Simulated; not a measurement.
# The carbon atom (triplet): density functionals in def2-TZVPD

Aim: run the carbon atom (triplet) with a set of functionals in one basis and compare levels, spin and time.

Method: def2-TZVPD, all electrons in the functionals, frozen cores in the correlation of double hybrids and RPA; program: unnamed code, Gaussian basis.

The runs, in order: SPW92, PBE, BLYP, revPBE, r2SCAN, B97M-V, PBE0, B3LYP, r2SCANh, r2SCAN0, BHLYP, CAM-B3LYP, wB97X-V, wB97M-V, HSE06, B2PLYP, PBE-QIDH, RPA-PBE.

### Step 1. The atom

A free atom, in its lowest state of this spin that the program finds.

1 atom, charge 0, spin multiplicity 3.

No dispersion term is added; B97M-V, wB97X-V, wB97M-V hold VV10 nonlocal correlation. B3LYP takes the VWN-RPA correlation. HSE06 is the plane-wave form.

### Step 2. SPW92 (unrestricted)

Input file in.yaml:

```yaml
crystal:
  periodic: [false, false, false]
  atoms:
    - {symbol: C, position_ang: [0.000000, 0.000000, 0.000000]}
basis:
  gaussian: {orbitals: def2-TZVPD}
magnetization: {spin_polarized: true, initial_magnetization: 2}
hamiltonian: {xc: {name: SPW92}}
```

Run with:

```
> dft run in.yaml --threads 1 --pin off --events-out ev --progress --plain --max-ram 2393MiB
```

Output:

```text
Functional definition: SPW92
  name "SPW92"
  cite "Dirac, Proc. Camb. Phil. Soc. 26, 376 (1930) doi:10.1017/S0305004100016108"
  cite "Slater, Phys. Rev. 81, 385 (1951) doi:10.1103/PhysRev.81.385"
  cite "Perdew & Wang, Phys. Rev. B 45, 13244 (1992) doi:10.1103/PhysRevB.45.13244"
  exchange = slater_x
  correlation = pw_c
174 factors; their error is unknown
mean field evaluation 1: about -1019.2604 eV, gradient 6.2e0 eV
mean field evaluation 2: about -1019.2902 eV, gradient 6.0e0 eV
mean field evaluation 4: about -1019.4915 eV, gradient 8.8e-1 eV
mean field evaluation 8: about -1019.4933 eV, gradient 3.3e-3 eV
mean field evaluation 16: about -1019.4933 eV, gradient 1.1e-1 eV
mean field evaluation 32: about -1019.4933 eV, gradient 2.5e-5 eV
mean field -1019.49333481 eV, -37.4656890169 hartree, gradient 2.5e-5 eV, S^2 2.002622; 2 other end points of the search recorded, 0 dependent functions left out
reference -1019.49335785 eV, -37.4656898635 hartree; 4, 2 occupied and 33, 35 virtual orbitals, 174 factors
Total energy: -1019.49335785 eV, -37.4656898635 hartree
```

Wall time 0.21 s (1 thread of Arm Neoverse V1, shared host).

From the report: ⟨S²⟩ of the determinant 2.003 (pure triplet: 2.00).

### Step 3. PBE (unrestricted)

in.yaml, as its differences from that of step 2:

```diff
@@ -7,2 +7,3 @@
 magnetization: {spin_polarized: true, initial_magnetization: 2}
-hamiltonian: {xc: {name: SPW92}}
+hamiltonian: {xc: {name: PBE}}
+output: {orbitals: {seedname: orbitals}}
```

Launched as before.

Output:

```text
Functional definition: PBE
  name "PBE"
  cite "Perdew, Burke & Ernzerhof, Phys. Rev. Lett. 77, 3865 (1996) doi:10.1103/PhysRevLett.77.3865"
  parent pbe
  parameter kappa = 0.804
  parameter beta = 0.06672455060314922
  exchange = pbe_x(kappa = kappa, mu = beta*pi^2/3)
  correlation = pbe_c(beta = beta)
174 factors; their error is unknown
mean field evaluation 1: about -1028.2235 eV, gradient 6.5e0 eV
mean field evaluation 2: about -1028.3537 eV, gradient 4.6e0 eV
mean field evaluation 4: about -1028.4856 eV, gradient 1.5e-2 eV
mean field evaluation 8: about -1028.4829 eV, gradient 1.4e-4 eV
mean field evaluation 16: about -1028.4829 eV, gradient 8.3e-4 eV
mean field evaluation 32: about -1028.4829 eV, gradient 1.0e-5 eV
mean field -1028.48289077 eV, -37.7960491052 hartree, gradient 1.0e-5 eV, S^2 2.002964; 2 other end points of the search recorded, 0 dependent functions left out
reference -1028.48291845 eV, -37.7960501223 hartree; 4, 2 occupied and 33, 35 virtual orbitals, 174 factors
Total energy: -1028.48291845 eV, -37.7960501223 hartree
```

It took 0.39 s on 1 thread of Arm Neoverse V1, shared host.

From the report: ⟨S²⟩ of the determinant 2.003 (pure triplet: 2.00).

### Step 4. BLYP (unrestricted)

in.yaml, as its differences from that of step 3:

```diff
@@ -7,3 +7,2 @@
 magnetization: {spin_polarized: true, initial_magnetization: 2}
-hamiltonian: {xc: {name: PBE}}
-output: {orbitals: {seedname: orbitals}}
+hamiltonian: {xc: {name: BLYP}}
```

Launched as before.

Output:

```text
Functional definition: BLYP
  name "BLYP"
  cite "Becke, Phys. Rev. A 38, 3098 (1988) doi:10.1103/PhysRevA.38.3098"
  cite "Lee, Yang & Parr, Phys. Rev. B 37, 785 (1988) doi:10.1103/PhysRevB.37.785"
  parameter beta = 0.0042
  parameter a = 0.04918
  parameter b = 0.132
  parameter c = 0.2533
  parameter d = 0.349
  exchange = b88_x(beta = beta)
  correlation = lyp_c(a = a, b = b, c = c, d = d)
174 factors; their error is unknown
mean field evaluation 1: about -1029.5689 eV, gradient 7.0e0 eV
mean field evaluation 2: about -1029.6851 eV, gradient 5.3e0 eV
mean field evaluation 4: about -1029.8619 eV, gradient 8.0e-3 eV
mean field evaluation 8: about -1029.8591 eV, gradient 2.1e-4 eV
mean field evaluation 16: about -1029.8591 eV, gradient 8.3e-4 eV
mean field evaluation 32: about -1029.8591 eV, gradient 1.9e-5 eV
mean field -1029.85914700 eV, -37.8466255886 hartree, gradient 1.9e-5 eV, S^2 2.003189; 2 other end points of the search recorded, 0 dependent functions left out
reference -1029.85936729 eV, -37.8466336841 hartree; 4, 2 occupied and 33, 35 virtual orbitals, 174 factors
Total energy: -1029.85936729 eV, -37.8466336841 hartree
```

It took 0.45 s on 1 thread of Arm Neoverse V1, shared host.

From the report: ⟨S²⟩ of the determinant 2.003 (pure triplet: 2.00).

### Step 5. revPBE (unrestricted)

in.yaml, as its differences from that of step 4:

```diff
@@ -7,2 +7,2 @@
 magnetization: {spin_polarized: true, initial_magnetization: 2}
-hamiltonian: {xc: {name: BLYP}}
+hamiltonian: {xc: {name: revPBE}}
```

Launched as before.

Output:

```text
Functional definition: revPBE
  name "revPBE"
  cite "Zhang & Yang, Phys. Rev. Lett. 80, 890 (1998) doi:10.1103/PhysRevLett.80.890"
  cite "Perdew, Burke & Ernzerhof, Phys. Rev. Lett. 77, 3865 (1996) doi:10.1103/PhysRevLett.77.3865"
  parameter kappa = 1.245
  parameter beta = 0.06672455060314922
  exchange = pbe_x(kappa = kappa, mu = beta*pi^2/3)
  correlation = pbe_c(beta = beta)
174 factors; their error is unknown
mean field evaluation 1: about -1029.5860 eV, gradient 6.4e0 eV
mean field evaluation 2: about -1029.7176 eV, gradient 4.3e0 eV
mean field evaluation 4: about -1029.8360 eV, gradient 1.6e-2 eV
mean field evaluation 8: about -1029.8335 eV, gradient 6.5e-4 eV
mean field evaluation 16: about -1029.8335 eV, gradient 8.1e-4 eV
mean field evaluation 32: about -1029.8335 eV, gradient 2.0e-5 eV
mean field -1029.83349302 eV, -37.8456828222 hartree, gradient 2.0e-5 eV, S^2 2.003270; 2 other end points of the search recorded, 0 dependent functions left out
reference -1029.83352755 eV, -37.8456840914 hartree; 4, 2 occupied and 33, 35 virtual orbitals, 174 factors
Total energy: -1029.83352755 eV, -37.8456840914 hartree
```

Wall time 0.42 s (1 thread of Arm Neoverse V1, shared host).

From the report: ⟨S²⟩ of the determinant 2.003 (pure triplet: 2.00).

### Step 6. r2SCAN (unrestricted)

in.yaml, as its differences from that of step 5:

```diff
@@ -7,2 +7,2 @@
 magnetization: {spin_polarized: true, initial_magnetization: 2}
-hamiltonian: {xc: {name: revPBE}}
+hamiltonian: {xc: {name: r2SCAN}}
```

The command is unchanged.

Output:

```text
Functional definition: r2SCAN
  name "r2SCAN"
  cite "Furness, Kaplan, Ning, Perdew & Sun, J. Phys. Chem. Lett. 11, 8208 (2020) doi:10.1021/acs.jpclett.0c02405"
  cite "Furness, Kaplan, Ning, Perdew & Sun, J. Phys. Chem. Lett. 11, 9248 (2020) doi:10.1021/acs.jpclett.0c03077"
  parent r2scan
  parameter k0 = 0.174
  parameter k1 = 0.065
  parameter a1 = 4.9479
  exchange = r2scan_x(k0 = k0, k1 = k1, a1 = a1)
  correlation = r2scan_c
174 factors; their error is unknown
mean field evaluation 1: about -1029.3141 eV, gradient 5.9e0 eV
mean field evaluation 2: about -1029.4577 eV, gradient 2.5e0 eV
mean field evaluation 4: about -1029.4919 eV, gradient 1.9e-2 eV
mean field evaluation 8: about -1029.4882 eV, gradient 7.3e-4 eV
mean field evaluation 16: about -1029.4882 eV, gradient 1.1e-1 eV
mean field evaluation 32: about -1029.4882 eV, gradient 1.1e-1 eV
mean field -1029.48822361 eV, -37.8329944053 hartree, gradient 1.2e-5 eV, S^2 2.006585; 3 other end points of the search recorded, 0 dependent functions left out
reference -1029.48823231 eV, -37.8329947251 hartree; 4, 2 occupied and 33, 35 virtual orbitals, 174 factors
Total energy: -1029.48823231 eV, -37.8329947251 hartree
```

Wall time 1.1 s (1 thread of Arm Neoverse V1, shared host).

From the report: ⟨S²⟩ of the determinant 2.007 (pure triplet: 2.00).

### Step 7. B97M-V (unrestricted)

in.yaml, as its differences from that of step 6:

```diff
@@ -7,2 +7,2 @@
 magnetization: {spin_polarized: true, initial_magnetization: 2}
-hamiltonian: {xc: {name: r2SCAN}}
+hamiltonian: {xc: {name: B97M-V}}
```

Same command.

Output (excerpt; [...] marks lines left out):

```text
Functional definition: B97M-V
  name "B97M-V"
  cite "Mardirossian & Head-Gordon, J. Chem. Phys. 142, 074111 (2015) doi:10.1063/1.4907719"
  cite "Becke, J. Chem. Phys. 107, 8554 (1997) doi:10.1063/1.475007"
  cite "Vydrov & Van Voorhis, J. Chem. Phys. 133, 244103 (2010) doi:10.1063/1.3521275"
  # Of w^i u^j: cxij and so on, Table III.
[...]
  gx(w, u) = cx00 + cx01*u + cx02*u^2 + (cx10 + cx11*u)*w
  gss(w, u) = css00 + css02*u^2 + css10*w + (css32*w^3 + css42*w^4)*u^2
  gos(w, u) = cos00 + cos01*u + cos03*u^3 + cos10*w + cos32*w^3*u^2
[...]
      + integral(e_c_pw_mod_opposite_spin*gos(b97_w_opposite, b97_u_opposite)) + vv10(b, c)
174 factors; their error is unknown
[...]
mean field -1030.19161111 eV, -37.8588434193 hartree, gradient 4.7e-6 eV, S^2 2.005212; 1 other end points of the search recorded, 0 dependent functions left out
reference -1030.19164702 eV, -37.8588447390 hartree; 4, 2 occupied and 33, 35 virtual orbitals, 174 factors
Total energy: -1030.19164702 eV, -37.8588447390 hartree
```

Run time: 0.96 s. Hardware: 1 thread of Arm Neoverse V1, shared host.

From the report: ⟨S²⟩ of the determinant 2.005 (pure triplet: 2.00).

### Step 8. PBE0 (unrestricted)

in.yaml, as its differences from that of step 7:

```diff
@@ -7,2 +7,3 @@
 magnetization: {spin_polarized: true, initial_magnetization: 2}
-hamiltonian: {xc: {name: B97M-V}}
+hamiltonian: {xc: {name: PBE0}}
+output: {orbitals: {seedname: orbitals}}
```

The command is unchanged.

Output:

```text
Functional definition: PBE0
  name "PBE0"
  cite "Adamo & Barone, J. Chem. Phys. 110, 6158 (1999) doi:10.1063/1.478522"
  cite "Perdew, Burke & Ernzerhof, Phys. Rev. Lett. 77, 3865 (1996) doi:10.1103/PhysRevLett.77.3865"
  parent pbe
  parameter a = 0.25
  parameter kappa = 0.804
  parameter beta = 0.06672455060314922
  exchange = (1 - a)*pbe_x(kappa = kappa, mu = beta*pi^2/3) + a*exact_x
  correlation = pbe_c(beta = beta)
174 factors; their error is unknown
mean field evaluation 1: about -1028.6217 eV, gradient 4.7e0 eV
mean field evaluation 2: about -1028.7239 eV, gradient 1.5e0 eV
mean field evaluation 4: about -1028.7377 eV, gradient 1.2e-2 eV
mean field evaluation 8: about -1028.7382 eV, gradient 5.1e-4 eV
mean field -1028.73817613 eV, -37.8054306692 hartree, gradient 1.2e-5 eV, S^2 2.003874; 0 other end points of the search recorded, 0 dependent functions left out
reference -1028.73819633 eV, -37.8054314113 hartree; 4, 2 occupied and 33, 35 virtual orbitals, 174 factors
Total energy: -1028.73819633 eV, -37.8054314113 hartree
```

Wall time 0.21 s (1 thread of Arm Neoverse V1, shared host).

From the report: ⟨S²⟩ of the determinant 2.004 (pure triplet: 2.00).

### Step 9. B3LYP (unrestricted)

in.yaml, as its differences from that of step 8:

```diff
@@ -7,3 +7,2 @@
 magnetization: {spin_polarized: true, initial_magnetization: 2}
-hamiltonian: {xc: {name: PBE0}}
-output: {orbitals: {seedname: orbitals}}
+hamiltonian: {xc: {name: B3LYP}}
```

Same command.

Output:

```text
Functional definition: B3LYP
  name "B3LYP"
  cite "Stephens, Devlin, Chabalowski & Frisch, J. Phys. Chem. 98, 11623 (1994) doi:10.1021/j100096a001"
  cite "Becke, Phys. Rev. A 38, 3098 (1988) doi:10.1103/PhysRevA.38.3098"
  cite "Lee, Yang & Parr, Phys. Rev. B 37, 785 (1988) doi:10.1103/PhysRevB.37.785"
  cite "Vosko, Wilk & Nusair, Can. J. Phys. 58, 1200 (1980) doi:10.1139/p80-159"
  parameter a0 = 0.2
  parameter ax = 0.72
  parameter ac = 0.81
  exchange = (1 - a0 - ax)*slater_x + ax*b88_x + a0*exact_x
  correlation = (1 - ac)*vwn_rpa_c + ac*lyp_c
174 factors; their error is unknown
mean field evaluation 1: about -1030.0672 eV, gradient 5.2e0 eV
mean field evaluation 2: about -1030.1793 eV, gradient 2.3e0 eV
mean field evaluation 4: about -1030.2104 eV, gradient 9.3e-3 eV
mean field evaluation 8: about -1030.2103 eV, gradient 4.9e-4 eV
mean field -1030.21025507 eV, -37.8595285721 hartree, gradient 4.6e-6 eV, S^2 2.003808; 0 other end points of the search recorded, 0 dependent functions left out
reference -1030.21041649 eV, -37.8595345045 hartree; 4, 2 occupied and 33, 35 virtual orbitals, 174 factors
Total energy: -1030.21041649 eV, -37.8595345045 hartree
```

It took 0.27 s on 1 thread of Arm Neoverse V1, shared host.

From the report: ⟨S²⟩ of the determinant 2.004 (pure triplet: 2.00).

### Step 10. r2SCANh (unrestricted)

in.yaml, as its differences from that of step 9:

```diff
@@ -7,2 +7,2 @@
 magnetization: {spin_polarized: true, initial_magnetization: 2}
-hamiltonian: {xc: {name: B3LYP}}
+hamiltonian: {xc: {name: r2SCANh}}
```

Launched as before.

Output:

```text
Functional definition: r2SCANh
  name "r2SCANh"
  cite "Bursch, Neugebauer, Ehlert & Grimme, J. Chem. Phys. 156, 134105 (2022) doi:10.1063/5.0086040"
  cite "Furness, Kaplan, Ning, Perdew & Sun, J. Phys. Chem. Lett. 11, 8208 (2020) doi:10.1021/acs.jpclett.0c02405"
  cite "Furness, Kaplan, Ning, Perdew & Sun, J. Phys. Chem. Lett. 11, 9248 (2020) doi:10.1021/acs.jpclett.0c03077"
  parent r2scan
  parameter a = 0.1
  parameter k0 = 0.174
  parameter k1 = 0.065
  parameter a1 = 4.9479
  exchange = (1 - a)*r2scan_x(k0 = k0, k1 = k1, a1 = a1) + a*exact_x
  correlation = r2scan_c
174 factors; their error is unknown
mean field evaluation 1: about -1029.3561 eV, gradient 5.5e0 eV
mean field evaluation 2: about -1029.4845 eV, gradient 1.8e0 eV
mean field evaluation 4: about -1029.5023 eV, gradient 2.0e-2 eV
mean field evaluation 8: about -1029.4999 eV, gradient 7.3e-4 eV
mean field -1029.49991711 eV, -37.8334241336 hartree, gradient 1.5e-5 eV, S^2 2.006740; 0 other end points of the search recorded, 0 dependent functions left out
reference -1029.49992504 eV, -37.8334244253 hartree; 4, 2 occupied and 33, 35 virtual orbitals, 174 factors
Total energy: -1029.49992504 eV, -37.8334244253 hartree
```

It took 0.6 s on 1 thread of Arm Neoverse V1, shared host.

From the report: ⟨S²⟩ of the determinant 2.007 (pure triplet: 2.00).

(Part 1 of 2 ends here.)
